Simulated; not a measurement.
Results of rVV10 (PAW) for hcp Be.

Numerical settings: plane-wave cutoff 520 eV, 30×30×16 k mesh (along the axes of the cell as run), Fermi–Dirac smearing 0.05 eV, scalar-relativistic PAW data made under PBE.

Computed points:

```csv
V (Å³/atom),E − E_lowest (meV/atom)
7.487,5.21
7.643,1.26
7.799,0.00
7.955,1.19
8.111,4.64
```

Q: What bulk modulus B0 and pressure derivative B′ does a third-order Birch–Murnaghan fit give?

A: V0 = 7.799 Å³/atom, B0 = 126 GPa, B′ = 3.3 (fit to the energies at full precision).

Shape and atoms are relaxed at each volume.

Measured, for comparison: bulk modulus 117 GPa (room temperature, no zero-point or thermal correction, our sources range from 97.2 to 117; as tabulated in arXiv:2410.04971). Computed (rounded) less measured: bulk modulus not scored (sources differ). A static lattice is as a rule a little smaller and stiffer than an uncorrected measurement, which narrows the difference in the bulk modulus and would widen misses of the other sign.

Note: the bulk modulus comes from volumes at which shape and atoms were relaxed.

The computed numbers hold no vibrational or temperature effects.
